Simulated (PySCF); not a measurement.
# SO₂: core binding energies at several levels of theory, part 1 of 3

How much do the core binding energies of SO₂ (`O=S=O`) depend on the level of theory, and what does each level cost?

Programs: PySCF 2.14.0, with density-fitted response routines of our own. Each step states its level of theory. These are calculated values for one molecule in the gas phase, unless marked as measured. Atoms count from 0, in the outputs and in this text.

**Experimental background.**

Zheng, Zhang, Jin, Southworth, Cheng, Phys. Chem. Chem. Phys. 2022, 24, 13587 reports, for the gas: S1s binding energy of S1 2483.7 eV.

The results are compared with them further down.

## Step 1: The molecule as given

3 atoms, charge 0, multiplicity 1; geometry from: GFN2-xTB. The atoms were then displaced at random by about 0.01 Å, so the start is not that level's minimum.

Bonds of the start (Å): O0–S1 1.40, S1–O2 1.42.

## Step 2: Geometry optimisation at PBE0-D3(BJ)/def2-SVP

The job: settings as JSON, then the geometry in Å.

```
{"job": {"xc": "PBE0", "basis": "def2-SVP", "d3": "d3bj", "grid": 1, "shake": 0.01, "kind": "geom"}, "charge": 0, "multiplicity": 1}
O     -1.183200     0.275090     0.001200
S     -0.022330    -0.509010    -0.012430
O      1.211540     0.198980    -0.007950
```

Launch:

```
> OMP_NUM_THREADS=1 python probes_run.py task.json out
```

One launch serves the whole session: the jobs run in the order shown.

The program printed:

```text
step   0  E = -548.04283469  max force = 0.074530
step   1  E = -548.04834439  max force = 0.017414
step   2  E = -548.04861933  max force = 0.007667
step   3  E = -548.04869818  max force = 0.002018
step   4  E = -548.04870532  max force = 0.000246
optimisation converged
```

Wall time 4.2 s (1 thread of Arm Neoverse N1, shared host); peak memory 0.26 GiB.

The steps of the relaxation:

```
step  energy from step 0 (eV)  largest force component (eV/Å)
   0                   0.0000                          3.8325
   1                  -0.1499                          0.8955
   2                  -0.1574                          0.3943
   3                  -0.1596                          0.1038
   4                  -0.1597                          0.0126
```

Close pairs (by a distance rule), those that changed most:

| bond | before (Å) | after (Å) | change (Å) |
| --- | --- | --- | --- |
| O0–S1 | 1.401 | 1.454 | +0.053 |
| S1–O2 | 1.423 | 1.454 | +0.032 |

The end geometry stands in the next job.

| at the end point | value |
| --- | --- |
| point group (found at 0.08 Å tolerance) | C2v |
| rotational constants (GHz, main isotopes) | 57.345, 10.101, 8.588 |
| dipole moment (D) | 1.83 |

## Step 3: Core-electron binding energies: SCAN, X2C

The job: settings as JSON, then the geometry in Å.

```
{"job": {"kind": "xps"}, "charge": 0, "multiplicity": 1}
O     -1.267101     0.293183     0.016859
S     -0.051980    -0.505505    -0.013450
O      1.231231     0.178878    -0.023285
```

Method: delta-SCF UKS SCAN, pcX-2 on the ionised atom, pcseg-1 elsewhere, spin-free X2C.

The program printed:

```text
ground state, core basis on atom 0 (O), 77 functions
  cycle   1  E = -549.42157833  |g| = 1.06e+00
  cycle   2  E = -548.35398663  |g| = 2.49e+00
  cycle   3  E = -549.55390549  |g| = 6.27e-01
  cycle   4  E = -549.62012435  |g| = 2.94e-01
  cycle   5  E = -549.63760396  |g| = 2.03e-02
  cycle   6  E = -549.63770452  |g| = 7.11e-03
  cycle   7  E = -549.63771473  |g| = 1.65e-03
  cycle   8  E = -549.63771737  |g| = 2.76e-04
  E(ground) = -549.65945132 Eh
hole in O 1s of atom 0
  cycle   1  E = -528.97448850  |g| = 2.23e+00
  cycle   2  E = -527.52272136  |g| = 2.70e+00
  cycle   3  E = -528.99252333  |g| = 1.34e+00
  cycle   4  E = -529.52638684  |g| = 8.15e-01
  cycle   5  E = -529.79586927  |g| = 1.57e-01
  cycle   6  E = -529.80372929  |g| = 7.32e-02
  cycle   7  E = -529.80583957  |g| = 1.68e-02
  cycle   8  E = -529.80596396  |g| = 2.85e-03
  cycle   9  E = -529.80597123  |g| = 1.16e-03
  cycle  10  E = -529.80597457  |g| = 4.87e-04
  E(ion) = -529.82860634 Eh   <S^2> = 0.7729   hole on atom = 1.000   binding energy = 539.625 eV
ground state, core basis on atom 1 (S), 88 functions
  cycle   1  E = -549.78780678  |g| = 4.25e-01
  cycle   2  E = -549.76224773  |g| = 3.68e-01
  cycle   3  E = -549.69524442  |g| = 6.70e-01
  cycle   4  E = -549.79002137  |g| = 4.24e-02
  cycle   5  E = -549.79006479  |g| = 3.75e-02
  cycle   6  E = -549.79033817  |g| = 6.16e-03
  cycle   7  E = -549.79034567  |g| = 8.07e-04
  cycle   8  E = -549.79034575  |g| = 1.68e-04
  E(ground) = -549.79761355 Eh
hole in S 1s of atom 1
  cycle   1  E = -457.38316907  |g| = 5.07e+00
  cycle   2  E = -456.86225699  |g| = 2.70e+00
  cycle   3  E = -456.31967805  |g| = 2.20e+00
  cycle   4  E = -458.45944911  |g| = 4.51e-01
  cycle   5  E = -458.52946973  |g| = 1.28e-01
  cycle   6  E = -458.53290903  |g| = 7.66e-02
  cycle   7  E = -458.52922955  |g| = 1.21e-01
  cycle   8  E = -458.53529210  |g| = 4.98e-03
  cycle   9  E = -458.53529999  |g| = 1.62e-03
  cycle  10  E = -458.53530082  |g| = 1.20e-04
  E(ion) = -458.53479119 Eh   <S^2> = 0.7518   hole on atom = 1.000   binding energy = 2483.388 eV
hole in S 2p of atom 1
  cycle   1  E = -542.95691381  |g| = 1.52e+00
  cycle   2  E = -542.27989280  |g| = 1.84e+00
  cycle   3  E = -542.92348287  |g| = 1.02e+00
  cycle   4  E = -543.34057284  |g| = 1.16e-01
  cycle   5  E = -543.34277732  |g| = 6.70e-02
  cycle   6  E = -543.33233346  |g| = 1.72e-01
  cycle   7  E = -543.34463367  |g| = 7.77e-03
  cycle   8  E = -543.34466080  |g| = 1.93e-03
  cycle   9  E = -543.34466208  |g| = 9.22e-04
  cycle  10  E = -543.34466345  |g| = 1.63e-04
  E(ion) = -543.36022585 Eh   <S^2> = 0.7539   hole on atom = 1.001   binding energy = 175.170 eV
  2p3/2 = 174.915 eV   2p1/2 = 176.160 eV
```

Wall time 5 s (1 thread of Arm Neoverse N1, shared host); peak memory 0.29 GiB.

Binding energies by hole, beside the orbital energy of the ground state; the difference holds orbital relaxation and, for a density functional, its self-interaction error:

```
     hole  stands for           environment  ΔSCF (eV; 2p as the shell's mean)  −ε (eV)   ⟨S²⟩  measured (eV)
O1s on O0      O0, O2            S=O oxygen                             539.62    518.2  0.773              –
S1s on S1          S1  sulfur bonded to 2 O                            2483.39   2419.5  0.752        2483.70
S2p on S1          S1  sulfur bonded to 2 O                             175.33    162.3  0.754              –
```

Measured: gas; Zheng, Zhang, Jin, Southworth, Cheng, Phys. Chem. Chem. Phys. 2022, 24, 13587.

Each hole run stands for the others of its class of like atoms.

With the spin-orbit splitting: S1 2p3/2 174.91, 2p1/2 176.16 eV. The table gives each 2p level as the mean over the whole 2p shell (two parts 2p3/2, one part 2p1/2), which differs a little from the single hole in the log.

## Step 4: Core-electron binding energies: r2SCAN, X2C

The job: settings as JSON, then the geometry in Å.

```
{"job": {"kind": "xps", "xc": "r2SCAN"}, "charge": 0, "multiplicity": 1}
O     -1.267101     0.293183     0.016859
S     -0.051980    -0.505505    -0.013450
O      1.231231     0.178878    -0.023285
```

Method: delta-SCF UKS r2SCAN, pcX-2 on the ionised atom, pcseg-1 elsewhere, spin-free X2C.

The program printed:

```text
ground state, core basis on atom 0 (O), 77 functions
  cycle   1  E = -549.35612540  |g| = 1.05e+00
  cycle   2  E = -548.36014397  |g| = 2.40e+00
  cycle   3  E = -549.53447944  |g| = 4.36e-01
  cycle   4  E = -549.54780714  |g| = 3.69e-01
  cycle   5  E = -549.57543991  |g| = 2.39e-02
  cycle   6  E = -549.57558649  |g| = 2.90e-03
  cycle   7  E = -549.57558840  |g| = 7.47e-04
  cycle   8  E = -549.57558697  |g| = 6.89e-05
  E(ground) = -549.57707432 Eh
hole in O 1s of atom 0
  cycle   1  E = -528.92134145  |g| = 2.23e+00
  cycle   2  E = -527.41289280  |g| = 2.73e+00
  cycle   3  E = -528.94270262  |g| = 1.34e+00
  cycle   4  E = -529.45732006  |g| = 8.24e-01
  cycle   5  E = -529.73574759  |g| = 1.56e-01
  cycle   6  E = -529.74370995  |g| = 6.88e-02
  cycle   7  E = -529.74558922  |g| = 1.61e-02
  cycle   8  E = -529.74570159  |g| = 3.77e-03
  cycle   9  E = -529.74571146  |g| = 1.20e-03
  cycle  10  E = -529.74571490  |g| = 4.35e-04
  E(ion) = -529.74692566 Eh   <S^2> = 0.7689   hole on atom = 1.000   binding energy = 539.606 eV
ground state, core basis on atom 1 (S), 88 functions
  cycle   1  E = -549.71217828  |g| = 4.51e-01
  cycle   2  E = -549.69405231  |g| = 3.25e-01
  cycle   3  E = -549.62928118  |g| = 6.39e-01
  cycle   4  E = -549.71112263  |g| = 1.41e-01
  cycle   5  E = -549.71497661  |g| = 2.97e-02
  cycle   6  E = -549.71515371  |g| = 4.78e-03
  cycle   7  E = -549.71515802  |g| = 1.02e-03
  cycle   8  E = -549.71515746  |g| = 6.25e-05
  E(ground) = -549.71413813 Eh
hole in S 1s of atom 1
  cycle   1  E = -457.33607682  |g| = 5.08e+00
  cycle   2  E = -456.79392250  |g| = 2.71e+00
  cycle   3  E = -456.25280668  |g| = 2.21e+00
  cycle   4  E = -458.39337477  |g| = 4.58e-01
  cycle   5  E = -458.46697638  |g| = 1.24e-01
  cycle   6  E = -458.47250388  |g| = 2.40e-02
  cycle   7  E = -458.47263497  |g| = 1.36e-02
  cycle   8  E = -458.47249290  |g| = 2.30e-02
  cycle   9  E = -458.47271067  |g| = 1.41e-03
  cycle  10  E = -458.47271047  |g| = 1.10e-04
  E(ion) = -458.47250045 Eh   <S^2> = 0.7526   hole on atom = 1.000   binding energy = 2482.811 eV
hole in S 2p of atom 1
  cycle   1  E = -542.89928426  |g| = 1.52e+00
  cycle   2  E = -542.21640819  |g| = 1.83e+00
  cycle   3  E = -542.86145057  |g| = 1.02e+00
  cycle   4  E = -543.27760562  |g| = 1.04e-01
  cycle   5  E = -543.28063129  |g| = 3.65e-02
  cycle   6  E = -543.27984653  |g| = 5.70e-02
  cycle   7  E = -543.28118935  |g| = 4.55e-03
  cycle   8  E = -543.28119809  |g| = 9.38e-04
  cycle   9  E = -543.28119758  |g| = 1.23e-04
  E(ion) = -543.28011905 Eh   <S^2> = 0.7524   hole on atom = 1.001   binding energy = 175.079 eV
  2p3/2 = 174.763 eV   2p1/2 = 175.996 eV
```

Wall time 5 s (1 thread of Arm Neoverse N1, shared host); peak memory 0.29 GiB.

The holes in one table. −ε is the ground-state orbital energy:

```csv
hole,stands for,environment,ΔSCF (eV; 2p as the shell's mean),−ε (eV),⟨S²⟩,measured (eV)
O1s on O0,"O0, O2",S=O oxygen,539.61,517.7,0.769,–
S1s on S1,S1,sulfur bonded to 2 O,2482.81,2421.0,0.753,2483.70
S2p on S1,S1,sulfur bonded to 2 O,175.17,161.7,0.752,–
```

Measured: gas; Zheng, Zhang, Jin, Southworth, Cheng, Phys. Chem. Chem. Phys. 2022, 24, 13587.

Each hole run stands for the others of its class of like atoms.

With the spin-orbit splitting: S1 2p3/2 174.76, 2p1/2 176.00 eV. The table gives each 2p level as the mean over the whole 2p shell (two parts 2p3/2, one part 2p1/2), which differs a little from the single hole in the log.

## Step 5: Core holes by ΔSCF: B3LYP, X2C

The job: settings as JSON, then the geometry in Å.

```
{"job": {"kind": "xps", "xc": "B3LYP"}, "charge": 0, "multiplicity": 1}
O     -1.267101     0.293183     0.016859
S     -0.051980    -0.505505    -0.013450
O      1.231231     0.178878    -0.023285
```

With the program's defaults for keys left out, this is: delta-SCF UKS B3LYP, pcX-2 on the ionised atom, pcseg-1 elsewhere, spin-free X2C.

The program printed:

```text
ground state, core basis on atom 0 (O), 77 functions
  cycle   1  E = -549.47352952  |g| = 1.05e+00
  cycle   2  E = -548.76245635  |g| = 2.15e+00
  cycle   3  E = -549.67684435  |g| = 2.28e-01
  cycle   4  E = -549.67314911  |g| = 2.73e-01
  cycle   5  E = -549.68761579  |g| = 1.53e-02
  cycle   6  E = -549.68766672  |g| = 2.30e-03
  cycle   7  E = -549.68766873  |g| = 5.04e-04
  cycle   8  E = -549.68766790  |g| = 9.59e-05
  E(ground) = -549.68802565 Eh
hole in O 1s of atom 0
  cycle   1  E = -529.03861903  |g| = 2.24e+00
  cycle   2  E = -527.94151342  |g| = 2.59e+00
  cycle   3  E = -529.34568329  |g| = 1.12e+00
  cycle   4  E = -529.62946436  |g| = 7.58e-01
  cycle   5  E = -529.86015144  |g| = 1.06e-01
  cycle   6  E = -529.86408822  |g| = 3.39e-02
  cycle   7  E = -529.86456883  |g| = 6.10e-03
  cycle   8  E = -529.86458907  |g| = 1.34e-03
  cycle   9  E = -529.86459373  |g| = 8.13e-04
  cycle  10  E = -529.86459719  |g| = 3.25e-04
  E(ion) = -529.86478684 Eh   <S^2> = 0.7631   hole on atom = 1.000   binding energy = 539.418 eV
ground state, core basis on atom 1 (S), 88 functions
  cycle   1  E = -549.82565214  |g| = 2.52e-01
  cycle   2  E = -549.82095454  |g| = 1.95e-01
  cycle   3  E = -549.81897165  |g| = 2.10e-01
  cycle   4  E = -549.82678948  |g| = 6.76e-02
  cycle   5  E = -549.82762708  |g| = 1.70e-02
  cycle   6  E = -549.82767894  |g| = 9.39e-04
  cycle   7  E = -549.82767997  |g| = 1.54e-04
  E(ground) = -549.82798397 Eh
hole in S 1s of atom 1
  cycle   1  E = -457.49179245  |g| = 5.13e+00
  cycle   2  E = -457.19837460  |g| = 2.61e+00
  cycle   3  E = -456.98598706  |g| = 1.98e+00
  cycle   4  E = -458.57129655  |g| = 4.21e-01
  cycle   5  E = -458.63395485  |g| = 9.04e-02
  cycle   6  E = -458.63686473  |g| = 1.36e-02
  cycle   7  E = -458.63691298  |g| = 6.60e-03
  cycle   8  E = -458.63689034  |g| = 1.00e-02
  cycle   9  E = -458.63693017  |g| = 4.43e-04
  cycle  10  E = -458.63693114  |g| = 1.45e-04
  E(ion) = -458.63717128 Eh   <S^2> = 0.7520   hole on atom = 1.000   binding energy = 2481.428 eV
hole in S 2p of atom 1
  cycle   1  E = -543.01419010  |g| = 1.52e+00
  cycle   2  E = -542.53538124  |g| = 1.69e+00
  cycle   3  E = -543.12549651  |g| = 8.37e-01
  cycle   4  E = -543.39249563  |g| = 8.96e-02
  cycle   5  E = -543.39494208  |g| = 2.57e-02
  cycle   6  E = -543.39512721  |g| = 1.55e-02
  cycle   7  E = -543.39521859  |g| = 3.48e-03
  cycle   8  E = -543.39522429  |g| = 5.25e-04
  cycle   9  E = -543.39522486  |g| = 1.33e-04
  E(ion) = -543.39551587 Eh   <S^2> = 0.7525   hole on atom = 1.001   binding energy = 175.036 eV
  2p3/2 = 174.718 eV   2p1/2 = 175.947 eV
```

Run time: 6.1 s. Hardware: 1 thread of Arm Neoverse N1, shared host; peak memory 0.32 GiB.

Binding energies by hole, beside the orbital energy of the ground state; the difference holds orbital relaxation and, for a density functional, its self-interaction error:

| hole | stands for | environment | ΔSCF (eV; 2p as the shell's mean) | −ε (eV) | ⟨S²⟩ | measured (eV) |
| --- | --- | --- | --- | --- | --- | --- |
| O1s on O0 | O0, O2 | S=O oxygen | 539.42 | 522.5 | 0.763 | – |
| S1s on S1 | S1 | sulfur bonded to 2 O | 2481.43 | 2430.0 | 0.752 | 2483.70 |
| S2p on S1 | S1 | sulfur bonded to 2 O | 175.13 | 164.7 | 0.752 | – |

Measured: gas; Zheng, Zhang, Jin, Southworth, Cheng, Phys. Chem. Chem. Phys. 2022, 24, 13587.

Each hole run stands for the others of its class of like atoms.

With the spin-orbit splitting: S1 2p3/2 174.72, 2p1/2 175.95 eV. The table gives each 2p level as the mean over the whole 2p shell (two parts 2p3/2, one part 2p1/2), which differs a little from the single hole in the log.

## Step 6: Core holes by ΔSCF: PBE0, X2C

The job: settings as JSON, then the geometry in Å.

```
{"job": {"kind": "xps", "xc": "PBE0"}, "charge": 0, "multiplicity": 1}
O     -1.267101     0.293183     0.016859
S     -0.051980    -0.505505    -0.013450
O      1.231231     0.178878    -0.023285
```

With the program's defaults for keys left out, this is: delta-SCF UKS PBE0, pcX-2 on the ionised atom, pcseg-1 elsewhere, spin-free X2C.

The program printed:

```text
ground state, core basis on atom 0 (O), 77 functions
  cycle   1  E = -549.19293619  |g| = 9.53e-01
  cycle   2  E = -548.69486790  |g| = 1.85e+00
  cycle   3  E = -549.36612066  |g| = 1.80e-01
  cycle   4  E = -549.36574338  |g| = 1.90e-01
  cycle   5  E = -549.37279582  |g| = 1.17e-02
  cycle   6  E = -549.37282470  |g| = 1.92e-03
  cycle   7  E = -549.37282591  |g| = 4.02e-04
  E(ground) = -549.37306903 Eh
hole in O 1s of atom 0
  cycle   1  E = -528.73829575  |g| = 2.24e+00
  cycle   2  E = -527.85197071  |g| = 2.45e+00
  cycle   3  E = -529.13023191  |g| = 1.03e+00
  cycle   4  E = -529.37640333  |g| = 6.84e-01
  cycle   5  E = -529.56400296  |g| = 9.61e-02
  cycle   6  E = -529.56732897  |g| = 2.50e-02
  cycle   7  E = -529.56759863  |g| = 4.47e-03
  cycle   8  E = -529.56761427  |g| = 1.49e-03
  cycle   9  E = -529.56762334  |g| = 9.96e-04
  cycle  10  E = -529.56762972  |g| = 4.76e-04
  E(ion) = -529.56773695 Eh   <S^2> = 0.7662   hole on atom = 1.000   binding energy = 538.931 eV
ground state, core basis on atom 1 (S), 88 functions
  cycle   1  E = -549.51034731  |g| = 3.01e-01
  cycle   2  E = -549.50481840  |g| = 2.04e-01
  cycle   3  E = -549.50047237  |g| = 2.46e-01
  cycle   4  E = -549.51168096  |g| = 6.39e-02
  cycle   5  E = -549.51244312  |g| = 1.22e-02
  cycle   6  E = -549.51246995  |g| = 7.32e-04
  cycle   7  E = -549.51247062  |g| = 1.58e-04
  E(ground) = -549.51277345 Eh
hole in S 1s of atom 1
  cycle   1  E = -457.20239780  |g| = 5.13e+00
  cycle   2  E = -457.10069046  |g| = 2.44e+00
  cycle   3  E = -456.96153602  |g| = 1.83e+00
  cycle   4  E = -458.29914850  |g| = 3.61e-01
  cycle   5  E = -458.34578498  |g| = 6.59e-02
  cycle   6  E = -458.34731591  |g| = 1.01e-02
  cycle   7  E = -458.34735019  |g| = 2.63e-03
  cycle   8  E = -458.34734142  |g| = 5.43e-03
  cycle   9  E = -458.34735393  |g| = 4.74e-04
  E(ion) = -458.34759393 Eh   <S^2> = 0.7520   hole on atom = 1.000   binding energy = 2480.731 eV
hole in S 2p of atom 1
  cycle   1  E = -542.70843686  |g| = 1.51e+00
  cycle   2  E = -542.34835048  |g| = 1.57e+00
  cycle   3  E = -542.86255554  |g| = 7.68e-01
  cycle   4  E = -543.08722287  |g| = 7.55e-02
  cycle   5  E = -543.08901681  |g| = 1.99e-02
  cycle   6  E = -543.08914903  |g| = 9.60e-03
  cycle   7  E = -543.08918119  |g| = 3.82e-03
  cycle   8  E = -543.08918661  |g| = 5.50e-04
  cycle   9  E = -543.08918723  |g| = 1.49e-04
  E(ion) = -543.08947397 Eh   <S^2> = 0.7529   hole on atom = 1.001   binding energy = 174.787 eV
  2p3/2 = 174.470 eV   2p1/2 = 175.695 eV
```

Run time: 5.8 s. Hardware: 1 thread of Arm Neoverse N1, shared host; peak memory 0.32 GiB.

The holes in one table. −ε is the ground-state orbital energy:

```
     hole  stands for           environment  ΔSCF (eV; 2p as the shell's mean)  −ε (eV)   ⟨S²⟩  measured (eV)
O1s on O0      O0, O2            S=O oxygen                             538.93    524.7  0.766              –
S1s on S1          S1  sulfur bonded to 2 O                            2480.73   2434.6  0.752        2483.70
S2p on S1          S1  sulfur bonded to 2 O                             174.88    165.8  0.753              –
```

Measured: gas; Zheng, Zhang, Jin, Southworth, Cheng, Phys. Chem. Chem. Phys. 2022, 24, 13587.

Each hole run stands for the others of its class of like atoms.

With the spin-orbit splitting: S1 2p3/2 174.47, 2p1/2 175.70 eV. The table gives each 2p level as the mean over the whole 2p shell (two parts 2p3/2, one part 2p1/2), which differs a little from the single hole in the log.

## Step 7: Core holes by ΔSCF: PBE, X2C

The job: settings as JSON, then the geometry in Å.

```
{"job": {"kind": "xps", "xc": "PBE"}, "charge": 0, "multiplicity": 1}
O     -1.267101     0.293183     0.016859
S     -0.051980    -0.505505    -0.013450
O      1.231231     0.178878    -0.023285
```

With the program's defaults for keys left out, this is: delta-SCF UKS PBE, pcX-2 on the ionised atom, pcseg-1 elsewhere, spin-free X2C.

The program printed:

```text
ground state, core basis on atom 0 (O), 77 functions
  cycle   1  E = -549.13159496  |g| = 1.11e+00
  cycle   2  E = -547.77575838  |g| = 2.75e+00
  cycle   3  E = -549.31085403  |g| = 5.35e-01
  cycle   4  E = -549.32411624  |g| = 4.87e-01
  cycle   5  E = -549.37146774  |g| = 2.76e-02
  cycle   6  E = -549.37166860  |g| = 4.52e-03
  cycle   7  E = -549.37167449  |g| = 1.29e-03
  cycle   8  E = -549.37167396  |g| = 1.63e-04
  E(ground) = -549.37200072 Eh
hole in O 1s of atom 0
  cycle   1  E = -528.75101302  |g| = 2.26e+00
  cycle   2  E = -526.79061548  |g| = 2.99e+00
  cycle   3  E = -528.60939164  |g| = 1.47e+00
  cycle   4  E = -529.20584885  |g| = 9.41e-01
  cycle   5  E = -529.56392482  |g| = 1.81e-01
  cycle   6  E = -529.57333679  |g| = 9.90e-02
  cycle   7  E = -529.57712399  |g| = 2.98e-02
  cycle   8  E = -529.57746506  |g| = 9.16e-03
  cycle   9  E = -529.57749975  |g| = 8.65e-04
  cycle  10  E = -529.57750027  |g| = 6.84e-04
  cycle  11  E = -529.57750062  |g| = 1.73e-04
  E(ion) = -529.57762470 Eh   <S^2> = 0.7616   hole on atom = 1.000   binding energy = 538.632 eV
ground state, core basis on atom 1 (S), 88 functions
  cycle   1  E = -549.50891784  |g| = 3.79e-01
  cycle   2  E = -549.49173137  |g| = 3.21e-01
  cycle   3  E = -549.44020736  |g| = 5.90e-01
  cycle   4  E = -549.50561563  |g| = 1.75e-01
  cycle   5  E = -549.51148511  |g| = 3.57e-02
  cycle   6  E = -549.51173401  |g| = 5.24e-03
  cycle   7  E = -549.51173943  |g| = 1.42e-03
  cycle   8  E = -549.51173833  |g| = 9.40e-05
  E(ground) = -549.51211780 Eh
hole in S 1s of atom 1
  cycle   1  E = -457.26041421  |g| = 5.17e+00
  cycle   2  E = -456.33269679  |g| = 3.03e+00
  cycle   3  E = -455.68633368  |g| = 2.44e+00
  cycle   4  E = -458.29840023  |g| = 5.58e-01
  cycle   5  E = -458.40236147  |g| = 1.87e-01
  cycle   6  E = -458.41480563  |g| = 3.87e-02
  cycle   7  E = -458.41405116  |g| = 5.62e-02
  cycle   8  E = -458.41505943  |g| = 2.60e-02
  cycle   9  E = -458.41532791  |g| = 2.81e-03
  cycle  10  E = -458.41533114  |g| = 7.64e-05
  E(ion) = -458.41563471 Eh   <S^2> = 0.7514   hole on atom = 1.000   binding energy = 2478.862 eV
hole in S 2p of atom 1
  cycle   1  E = -542.73530670  |g| = 1.53e+00
  cycle   2  E = -541.79111118  |g| = 2.06e+00
  cycle   3  E = -542.60043545  |g| = 1.14e+00
  cycle   4  E = -543.11412511  |g| = 1.25e-01
  cycle   5  E = -543.11830194  |g| = 4.83e-02
  cycle   6  E = -543.11730412  |g| = 7.02e-02
  cycle   7  E = -543.11929600  |g| = 5.32e-03
  cycle   8  E = -543.11930514  |g| = 1.33e-03
  cycle   9  E = -543.11930649  |g| = 2.67e-04
  E(ion) = -543.11966891 Eh   <S^2> = 0.7517   hole on atom = 1.001   binding energy = 173.947 eV
  2p3/2 = 173.636 eV   2p1/2 = 174.873 eV
```

Run time: 3.6 s. Hardware: 1 thread of Arm Neoverse N1, shared host; peak memory 0.32 GiB.

The holes in one table. −ε is the ground-state orbital energy:

```
     hole  stands for           environment  ΔSCF (eV; 2p as the shell's mean)  −ε (eV)   ⟨S²⟩  measured (eV)
O1s on O0      O0, O2            S=O oxygen                             538.63    512.1  0.762              –
S1s on S1          S1  sulfur bonded to 2 O                            2478.86   2407.3  0.751        2483.70
S2p on S1          S1  sulfur bonded to 2 O                             174.05    158.7  0.752              –
```

Measured: gas; Zheng, Zhang, Jin, Southworth, Cheng, Phys. Chem. Chem. Phys. 2022, 24, 13587.

Each hole run stands for the others of its class of like atoms.

With the spin-orbit splitting: S1 2p3/2 173.64, 2p1/2 174.87 eV. The table gives each 2p level as the mean over the whole 2p shell (two parts 2p3/2, one part 2p1/2), which differs a little from the single hole in the log.

(Continued in part 2 of 3.)
